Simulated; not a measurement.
**BPH2+ (doublet): wave-function methods side by side, cc-pVDZ**

Aim: climb from Hartree-Fock through coupled cluster for BPH2+ (doublet) at one geometry and basis, and see what each rung misses.

Method: cc-pVDZ, core rule «outside noble gas», up to 6 orbitals frozen; program: unnamed code, Gaussian basis.

Plan: UHF; CCSD(T) on ROHF; CCSD(T) on UHF; BCCD(T) on ROHF; CISD; CCSDT(Q) on ROHF; CCSDT(Q) on UHF.

28 further runs of the same task are left out: 3 for a known fault of the program, 13 that didn't finish, 12 set aside as unsound or not needed.

**1. The geometry**

The geometry is a PBE0/def2-TZVP stationary point (not a proven minimum) of the parent state, kept for this charge and spin.

4 atoms, charge 1, spin multiplicity 2.

Atoms are counted from 1 here; the program's logs count them from 0.

Bond lengths: B1–P2 1.888 Å, B1–H3 1.197 Å, B1–H4 1.197 Å. Angles: P2–B1–H3 120.5°, P2–B1–H4 120.5°, H3–B1–H4 119.0°.

In the tables R marks a restricted open-shell determinant and U an unrestricted one; energies count from the table's Hartree-Fock row.

**2. UHF**

Input file in.yaml:

```yaml
crystal:
  periodic: [false, false, false]
  atoms:
    - {symbol: B, position_ang: [0.000000, 0.000000, 1.306995]}
    - {symbol: P, position_ang: [0.000000, 0.000000, -0.580784]}
    - {symbol: H, position_ang: [0.000000, 1.031797, 1.914372]}
    - {symbol: H, position_ang: [0.000000, -1.031797, 1.914372]}
basis:
  gaussian: {orbitals: cc-pVDZ}
total_charge: 1
magnetization: {spin_polarized: true, initial_magnetization: 1}
hamiltonian: {xc: hf}
output: {orbitals: {seedname: orbitals}}
```

Command:

```bash
$ dft run in.yaml --threads 1 --pin off --events-out ev --progress --plain --max-ram 2393MiB
```

Output:

```text
Functional definition: HF
  name "HF"
  cite "Fock, Z. Phys. 61, 126 (1930) doi:10.1007/BF01340294"
  parent pbe
  exchange = exact_x
  correlation = 0
409 factors; integrals over basis functions are off by at most 8.1e-4 eV
mean field evaluation 1: about -9963.1422 eV, gradient 1.3e1 eV
mean field evaluation 2: about -9963.1942 eV, gradient 1.3e1 eV
mean field evaluation 4: about -9964.9418 eV, gradient 1.8e0 eV
mean field evaluation 8: about -9965.0393 eV, gradient 1.3e-3 eV
mean field evaluation 16: about -9965.0603 eV, gradient 8.5e-3 eV
mean field evaluation 32: about -9963.4716 eV, gradient 7.1e0 eV
mean field evaluation 64: about -9965.0493 eV, gradient 3.2e-1 eV
mean field evaluation 96: about -9964.3048 eV, gradient 5.6e-1 eV
mean field evaluation 128: about -9965.0393 eV, gradient 7.5e-3 eV
mean field -9965.06026389 eV, -366.2092101375 hartree, gradient 1.6e-5 eV, S^2 0.960321; 6 other end points of the search recorded, 0 dependent functions left out
reference -9965.06026389 eV, -366.2092101375 hartree; 11, 10 occupied and 31, 32 virtual orbitals, 409 factors
Total energy: -9965.06026389 eV, -366.2092101375 hartree
```

Wall time 8 s (1 thread of Intel Xeon at 2.50GHz, shared host).

From the report: ⟨S²⟩ of the determinant 0.960 (pure doublet: 0.75).

**3. CCSD(T) on ROHF**

Edit in.yaml of step 2 so:

```diff
@@ -10,4 +10,3 @@
 total_charge: 1
-magnetization: {spin_polarized: true, initial_magnetization: 1}
-hamiltonian: {xc: hf}
-output: {orbitals: {seedname: orbitals}}
+magnetization: {spin_polarized: false, initial_magnetization: 1}
+correlation: {method: ccsd_t, electrons: outside_noble_gas}
```

Same command.

Output:

```text
Functional definition: HF
  name "HF"
  cite "Fock, Z. Phys. 61, 126 (1930) doi:10.1007/BF01340294"
  parent pbe
  exchange = exact_x
  correlation = 0
409 factors; integrals over basis functions are off by at most 8.1e-4 eV
mean field evaluation 1: about -9963.0377 eV, gradient 1.7e1 eV
mean field evaluation 2: about -9963.0897 eV, gradient 1.7e1 eV
mean field evaluation 4: about -9964.8731 eV, gradient 1.9e0 eV
mean field evaluation 8: about -9964.9291 eV, gradient 1.2e-1 eV
mean field evaluation 16: about -9964.5354 eV, gradient 8.0e0 eV
mean field evaluation 32: about -9964.0928 eV, gradient 8.2e-7 eV
mean field evaluation 64: about -9964.0928 eV, gradient 6.4e-7 eV
mean field evaluation 96: about -9960.6415 eV, gradient 6.6e-1 eV
mean field evaluation 128: about -9964.0927 eV, gradient 1.7e-1 eV
mean field evaluation 160: about -9960.9775 eV, gradient 7.0e-4 eV
mean field evaluation 192: about -9962.7944 eV, gradient 1.8e-1 eV
mean field -9964.92930013 eV, -366.2043973082 hartree, gradient 1.0e-6 eV, S^2 0.750000; 7 other end points of the search recorded, 0 dependent functions left out
mean field evaluation 224: about -9965.0603 eV, gradient 1.1e-4 eV
mean field evaluation 256: about -9964.4033 eV, gradient 2.7e-1 eV
determinant -9964.92930013 eV, -366.2043973082 hartree, with singles and doubles -9970.10876998 eV, -366.3947393144 hartree
determinant -9964.09283349 eV, -366.1736577260 hartree, with singles and doubles -9969.16648939 eV, -366.3601111414 hartree
determinant -9962.79523914 eV, -366.1259720132 hartree, with singles and doubles -9968.26269400 eV, -366.3268972732 hartree
6 core orbitals not correlated: weight in the atoms' cores, before any rotation towards them, 1.000 or more for the frozen orbitals, at most 0.000 for the correlated occupied ones
reference -9964.92930013 eV, -366.2043973082 hartree; 5, 4 occupied and 31, 32 virtual orbitals, 409 factors
second order -4.03531753 eV of doubles, -0.06743269 eV of singles
cycle   1  -5.17922297 eV  change    2.5e-4 eV  update   1.2e-3
cycle   2  -5.17930425 eV  change   -8.1e-5 eV  update   7.7e-4
cycle   3  -5.17924302 eV  change    6.1e-5 eV  update   3.7e-4
cycle   4  -5.17944969 eV  change   -2.1e-4 eV  update   1.5e-4
cycle   5  -5.17961606 eV  change   -1.7e-4 eV  update   3.9e-5
cycle   6  -5.17968570 eV  change   -7.0e-5 eV  update   1.2e-5
cycle   7  -5.17969010 eV  change   -4.4e-6 eV  update   3.1e-6
perturbative correction -0.14794958 eV, -0.0054370469 hartree
Total energy: -9970.25693982 eV, -366.4001844554 hartree
```

Wall time 18 s (1 thread of Intel Xeon at 2.50GHz, shared host).

From the report: correlation -5.3276 eV; T1 0.028; largest double amplitude 0.07.

**4. CCSD(T) on UHF**

Edit in.yaml of step 3 so:

```diff
@@ -10,3 +10,3 @@
 total_charge: 1
-magnetization: {spin_polarized: false, initial_magnetization: 1}
+magnetization: {spin_polarized: true, initial_magnetization: 1}
 correlation: {method: ccsd_t, electrons: outside_noble_gas}
```

The command is unchanged.

Output:

```text
Functional definition: HF
  name "HF"
  cite "Fock, Z. Phys. 61, 126 (1930) doi:10.1007/BF01340294"
  parent pbe
  exchange = exact_x
  correlation = 0
409 factors; integrals over basis functions are off by at most 8.1e-4 eV
mean field evaluation 1: about -9963.1422 eV, gradient 1.3e1 eV
mean field evaluation 2: about -9963.1942 eV, gradient 1.3e1 eV
mean field evaluation 4: about -9964.9418 eV, gradient 1.8e0 eV
mean field evaluation 8: about -9965.0393 eV, gradient 1.3e-3 eV
mean field evaluation 16: about -9965.0581 eV, gradient 3.6e-1 eV
mean field evaluation 32: about -9965.0393 eV, gradient 2.5e-2 eV
mean field evaluation 64: about -9964.3047 eV, gradient 5.7e-1 eV
mean field evaluation 96: about -9965.0367 eV, gradient 1.4e0 eV
mean field evaluation 128: about -9964.1494 eV, gradient 1.1e0 eV
mean field evaluation 160: about -9963.2143 eV, gradient 4.7e0 eV
mean field evaluation 192: about -9963.5283 eV, gradient 1.5e-3 eV
mean field evaluation 224: about -9960.8825 eV, gradient 1.5e-1 eV
mean field evaluation 256: about -9961.3394 eV, gradient 8.7e-3 eV
mean field evaluation 288: about -9963.6270 eV, gradient 4.0e-2 eV
mean field evaluation 320: about -9963.6552 eV, gradient 7.7e-4 eV
mean field evaluation 352: about -9961.3323 eV, gradient 3.6e-1 eV
mean field evaluation 384: about -9964.2200 eV, gradient 2.9e-4 eV
mean field evaluation 416: about -9963.6270 eV, gradient 4.3e-2 eV
mean field evaluation 448: about -9960.7120 eV, gradient 6.0e-1 eV
mean field evaluation 480: about -9960.8633 eV, gradient 2.1e-1 eV
mean field evaluation 512: about -9959.5427 eV, gradient 1.3e1 eV
mean field evaluation 544: about -9963.6186 eV, gradient 4.9e-1 eV
mean field evaluation 576: about -9963.5283 eV, gradient 1.5e-3 eV
mean field evaluation 608: about -9961.3325 eV, gradient 4.8e-1 eV
mean field evaluation 640: about -9964.2200 eV, gradient 2.7e-6 eV
mean field -9965.06026389 eV, -366.2092101375 hartree, gradient 1.8e-6 eV, S^2 0.960326; 16 other end points of the search recorded, 0 dependent functions left out
determinant -9965.06026389 eV, -366.2092101375 hartree, with singles and doubles -9970.07045490 eV, -366.3933312610 hartree
determinant -9964.22002176 eV, -366.1783318087 hartree, with singles and doubles -9969.16986562 eV, -366.3602352154 hartree
determinant -9963.65522980 eV, -366.1575760871 hartree, with singles and doubles -9968.35117414 eV, -366.3301488586 hartree
determinant -9963.62705530 eV, -366.1565406932 hartree, with singles and doubles -9968.38472658 eV, -366.3313818878 hartree
determinant -9963.52832291 eV, -366.1529123451 hartree, with singles and doubles -9968.33697610 eV, -366.3296270901 hartree
determinant -9962.97509855 eV, -366.1325817247 hartree, with singles and doubles -9968.27076775 eV, -366.3271939781 hartree
determinant -9965.03933011 eV, -366.2084408354 hartree, with singles and doubles -9970.11143100 eV, -366.3948371048 hartree
determinant -9965.06026389 eV, -366.2092101375 hartree, with singles and doubles -9970.10509339 eV, -366.3946042022 hartree
determinant -9965.03933011 eV, -366.2084408354 hartree, with singles and doubles -9970.11176736 eV, -366.3948494662 hartree
6 core orbitals not correlated: weight in the atoms' cores, before any rotation towards them, 1.000 or more for the frozen orbitals, at most 0.000 for the correlated occupied ones
reference -9965.03933011 eV, -366.2084408354 hartree; 5, 4 occupied and 31, 32 virtual orbitals, 409 factors
second order -3.97966108 eV of doubles, -0.00000000 eV of singles
cycle   1  -5.07243422 eV  change    3.0e-6 eV  update   2.2e-6
perturbative correction -0.14493975 eV, -0.0053264375 hartree
Total energy: -9970.25670408 eV, -366.4001757923 hartree
```

Wall time 22 s (1 thread of Intel Xeon at 2.50GHz, shared host).

From the report: ⟨S²⟩ of the determinant 0.761 (pure doublet: 0.75); correlation -5.2174 eV; T1 0.026; largest double amplitude 0.07.

**5. BCCD(T) on ROHF**

Edit in.yaml of step 4 so:

```diff
@@ -10,3 +10,3 @@
 total_charge: 1
-magnetization: {spin_polarized: true, initial_magnetization: 1}
-correlation: {method: ccsd_t, electrons: outside_noble_gas}
+magnetization: {spin_polarized: false, initial_magnetization: 1}
+correlation: {method: bccd_t, electrons: outside_noble_gas}
```

Same command.

Output:

```text
Functional definition: HF
  name "HF"
  cite "Fock, Z. Phys. 61, 126 (1930) doi:10.1007/BF01340294"
  parent pbe
  exchange = exact_x
  correlation = 0
409 factors; integrals over basis functions are off by at most 8.1e-4 eV
mean field evaluation 1: about -9963.0377 eV, gradient 1.7e1 eV
mean field evaluation 2: about -9963.0897 eV, gradient 1.7e1 eV
mean field evaluation 4: about -9964.8731 eV, gradient 1.9e0 eV
mean field evaluation 8: about -9964.9291 eV, gradient 1.2e-1 eV
mean field evaluation 16: about -9964.5354 eV, gradient 8.0e0 eV
mean field evaluation 32: about -9964.0928 eV, gradient 8.2e-7 eV
mean field evaluation 64: about -9964.0928 eV, gradient 6.4e-7 eV
mean field evaluation 96: about -9960.6415 eV, gradient 6.6e-1 eV
mean field evaluation 128: about -9964.0927 eV, gradient 1.7e-1 eV
mean field evaluation 160: about -9960.9775 eV, gradient 7.0e-4 eV
mean field evaluation 192: about -9962.7944 eV, gradient 1.8e-1 eV
mean field -9964.92930013 eV, -366.2043973082 hartree, gradient 1.0e-6 eV, S^2 0.750000; 7 other end points of the search recorded, 0 dependent functions left out
mean field evaluation 224: about -9965.0603 eV, gradient 1.1e-4 eV
mean field evaluation 256: about -9964.4033 eV, gradient 2.7e-1 eV
determinant -9964.92930013 eV, -366.2043973082 hartree, with singles and doubles -9970.10876998 eV, -366.3947393144 hartree
determinant -9964.09283349 eV, -366.1736577260 hartree, with singles and doubles -9969.16648939 eV, -366.3601111414 hartree
determinant -9962.79523914 eV, -366.1259720132 hartree, with singles and doubles -9968.26269400 eV, -366.3268972732 hartree
6 core orbitals not correlated: weight in the atoms' cores, before any rotation towards them, 1.000 or more for the frozen orbitals, at most 0.000 for the correlated occupied ones
reference -9964.92930013 eV, -366.2043973082 hartree; 5, 4 occupied and 31, 32 virtual orbitals, 409 factors
second order -4.03531753 eV of doubles, -0.06743269 eV of singles
cycle   1  -5.17399788 eV  change    5.5e-3 eV  update   6.7e-3
cycle   2  -5.17116250 eV  change    2.8e-3 eV  update   1.8e-3
cycle   3  -5.16903657 eV  change    2.1e-3 eV  update   1.1e-3
cycle   4  -5.16880360 eV  change    2.3e-4 eV  update   5.4e-4
cycle   5  -5.16881951 eV  change   -1.6e-5 eV  update   2.4e-4
cycle   6  -5.16887598 eV  change   -5.6e-5 eV  update   8.3e-5
cycle   7  -5.16889084 eV  change   -1.5e-5 eV  update   3.8e-5
cycle   8  -5.16890460 eV  change   -1.4e-5 eV  update   1.7e-5
cycle   9  -5.16890300 eV  change    1.6e-6 eV  update   9.0e-6
perturbative correction -0.15895966 eV, -0.0058416599 hartree
Total energy: -9970.25716279 eV, -366.4001926496 hartree
```

It took 13 s on 1 thread of Intel Xeon at 2.50GHz, shared host.

From the report: correlation -5.3279 eV; largest double amplitude 0.07.

**6. CISD**

Edit in.yaml of step 5 so:

```diff
@@ -11,2 +11,2 @@
 magnetization: {spin_polarized: false, initial_magnetization: 1}
-correlation: {method: bccd_t, electrons: outside_noble_gas}
+correlation: {active_space: {ras: {orbitals: [4, 1, 31], electrons: 9, max_holes: 2, max_particles: 2}, fixed_orbitals: true}}
```

The command is unchanged.

Output:

```text
Functional definition: HF
  name "HF"
  cite "Fock, Z. Phys. 61, 126 (1930) doi:10.1007/BF01340294"
  parent pbe
  exchange = exact_x
  correlation = 0
409 factors; integrals over basis functions are off by at most 8.1e-4 eV
mean field evaluation 1: about -9963.0377 eV, gradient 1.7e1 eV
mean field evaluation 2: about -9963.0897 eV, gradient 1.7e1 eV
mean field evaluation 4: about -9964.8731 eV, gradient 1.9e0 eV
mean field evaluation 8: about -9964.9291 eV, gradient 1.2e-1 eV
mean field evaluation 16: about -9963.7923 eV, gradient 5.3e0 eV
mean field evaluation 32: about -9964.9257 eV, gradient 2.0e-1 eV
mean field -9964.92930013 eV, -366.2043973082 hartree, gradient 1.0e-6 eV, S^2 0.750000; 6 other end points of the search recorded, 0 dependent functions left out
reference -9964.92930013 eV, -366.2043973082 hartree; 11, 10 occupied and 31, 32 virtual orbitals, 409 factors
state -9969.75081579 eV, -366.3815847405 hartree
Total energy: -9969.75081579 eV, -366.3815847405 hartree
```

Wall time 5.5 s (1 thread of Intel Xeon at 2.50GHz, shared host).

From the report: 11,477 determinants.

**7. CCSDT(Q) on ROHF**

Edit in.yaml of step 6 so:

```diff
@@ -11,2 +11,2 @@
 magnetization: {spin_polarized: false, initial_magnetization: 1}
-correlation: {active_space: {ras: {orbitals: [4, 1, 31], electrons: 9, max_holes: 2, max_particles: 2}, fixed_orbitals: true}}
+correlation: {method: ccsdt_q, electrons: outside_noble_gas}
```

The command is unchanged.

Output:

```text
Functional definition: HF
  name "HF"
  cite "Fock, Z. Phys. 61, 126 (1930) doi:10.1007/BF01340294"
  parent pbe
  exchange = exact_x
  correlation = 0
778 factors; integrals over basis functions are off by at most 2.2e-7 eV
mean field evaluation 1: about -9963.0410 eV, gradient 1.7e1 eV
mean field evaluation 2: about -9963.0890 eV, gradient 1.7e1 eV
mean field evaluation 4: about -9964.8731 eV, gradient 1.9e0 eV
mean field evaluation 8: about -9964.9291 eV, gradient 1.2e-1 eV
mean field evaluation 16: about -9964.5381 eV, gradient 8.0e0 eV
mean field evaluation 32: about -9964.1673 eV, gradient 5.4e-1 eV
mean field evaluation 64: about -9964.0928 eV, gradient 3.3e-5 eV
mean field evaluation 96: about -9960.6456 eV, gradient 6.4e-1 eV
mean field evaluation 128: about -9964.0928 eV, gradient 6.1e-3 eV
mean field evaluation 160: about -9960.6507 eV, gradient 2.5e-1 eV
mean field evaluation 192: about -9962.7952 eV, gradient 9.3e-3 eV
mean field -9964.92931103 eV, -366.2043977086 hartree, gradient 9.0e-7 eV, S^2 0.750000; 7 other end points of the search recorded, 0 dependent functions left out
mean field evaluation 224: about -9964.5760 eV, gradient 3.7e0 eV
mean field evaluation 256: about -9964.4920 eV, gradient 9.9e-1 eV
determinant -9964.92931103 eV, -366.2043977086 hartree, with singles and doubles -9970.10877888 eV, -366.3947396414 hartree
determinant -9964.09283950 eV, -366.1736579470 hartree, with singles and doubles -9969.16649734 eV, -366.3601114336 hartree
determinant -9962.79525216 eV, -366.1259724916 hartree, with singles and doubles -9968.26270496 eV, -366.3268976762 hartree
6 core orbitals not correlated: weight in the atoms' cores, before any rotation towards them, 1.000 or more for the frozen orbitals, at most 0.000 for the correlated occupied ones
reference -9964.92931103 eV, -366.2043977086 hartree; 5, 4 occupied and 31, 32 virtual orbitals, 778 factors
second order -4.03533947 eV of doubles, -0.06743277 eV of singles
cycle   1  -4.84555672 eV  change   -7.4e-1 eV  update   8.2e-2
cycle   2  -5.22893626 eV  change   -3.8e-1 eV  update   3.8e-2
cycle   3  -5.34555734 eV  change   -1.2e-1 eV  update   2.5e-2
cycle   4  -5.35835206 eV  change   -1.3e-2 eV  update   1.3e-2
cycle   5  -5.36217218 eV  change   -3.8e-3 eV  update   7.5e-3
cycle   6  -5.36479633 eV  change   -2.6e-3 eV  update   3.6e-3
cycle   7  -5.36452970 eV  change    2.7e-4 eV  update   1.2e-3
cycle   8  -5.36536236 eV  change   -8.3e-4 eV  update   6.3e-4
cycle   9  -5.36586422 eV  change   -5.0e-4 eV  update   3.3e-4
cycle  10  -5.36550742 eV  change    3.6e-4 eV  update   2.0e-4
cycle  11  -5.36550332 eV  change    4.1e-6 eV  update   1.2e-4
cycle  12  -5.36560409 eV  change   -1.0e-4 eV  update   6.3e-5
cycle  13  -5.36568519 eV  change   -8.1e-5 eV  update   3.5e-5
cycle  14  -5.36569485 eV  change   -9.7e-6 eV  update   1.7e-5
cycle  15  -5.36567599 eV  change    1.9e-5 eV  update   1.0e-5
cycle  16  -5.36566533 eV  change    1.1e-5 eV  update   5.4e-6
cycle  17  -5.36566394 eV  change    1.4e-6 eV  update   2.8e-6
cycle  18  -5.36566591 eV  change   -2.0e-6 eV  update   1.5e-6
cycle  19  -5.36566815 eV  change   -2.2e-6 eV  update   8.9e-7
cycle  20  -5.36566893 eV  change   -7.7e-7 eV  update   4.7e-7
perturbative correction -0.00789962 eV, -0.0002903055 hartree
Total energy: -9970.30287957 eV, -366.4018727101 hartree
```

Run time: 38 s. Hardware: 1 thread of Intel Xeon at 2.50GHz, shared host.

From the report: correlation -5.3736 eV; T1 0.031; largest double amplitude 0.07.

(Continued in part 2 of 2.)
